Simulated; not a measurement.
According to the unnamed program at the PBE level (PAW), Zn in the hcp (Mg type) structure (P6_3/mmc) relaxes to a = 2.688 Å, c = 4.787 Å. Zn has 12 nearest neighbours from 2.69 Å (anticuboctahedral).

Electronic character: metallic (no gap).

Measured, for comparison: V (Å³/atom) 14.86 [static lattice; 0 K; as given in K. Lejaeghere, V. Van Speybroeck, G. Van Oost et al., Critical reviews in solid state and materials sciences (2013), arXiv:1204.2733] against 14.98. The calculation is for a static lattice.

The cell was relaxed with PBE under the symmetry of its start. Axis ratios of metals converge slowly with the k-mesh, so a and c are less sure than the volume.

Potentials: the later of the program's two PAW sets.
